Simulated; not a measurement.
**Rock-salt TiN**

All values below come from HSE06-D3(BJ) (plane waves, PAW).

Run with plane-wave cutoff 460 eV, 12×12×12 k mesh, Fermi–Dirac smearing 0.05 eV, no spin polarisation, scalar-relativistic PAW data made under PBE.

Cell (relaxed at this level):

```cif
data_N4Ti4
_chemical_formula_sum 'Ti4 N4'
_space_group_name_H-M_alt 'Fm-3m'
_space_group_IT_number 225
_space_group_name_Hall '-F 4 2 3'
_cell_length_a 4.15976
_cell_length_b 4.15976
_cell_length_c 4.15976
_cell_angle_alpha 90.000
_cell_angle_beta 90.000
_cell_angle_gamma 90.000
loop_
_atom_site_label
_atom_site_type_symbol
_atom_site_symmetry_multiplicity
_atom_site_Wyckoff_symbol
_atom_site_fract_x
_atom_site_fract_y
_atom_site_fract_z
_atom_site_occupancy
Ti1 Ti 4 a 0.00000 0.00000 0.00000 1
N1 N 4 b 0.50000 0.50000 0.50000 1
```
(The calculation used a cell of 2 atoms; values per cell refer to that cell.)

```yaml
bulk modulus B0: 336 GPa
pressure derivative B′ of the bulk modulus: 4.2
```

Measured, for comparison: bulk modulus 288 GPa (temperature not stated, not corrected to a static lattice; as tabulated in Krasnenko and Brik (2013), arXiv:1306.3139). Computed (rounded) less measured: bulk modulus +17 %.

Note: the run has no spin polarisation, so it can have missed a magnetic state.

The computed numbers hold no vibrational or temperature effects.

It cost roughly 13 core-minutes of CPU time.
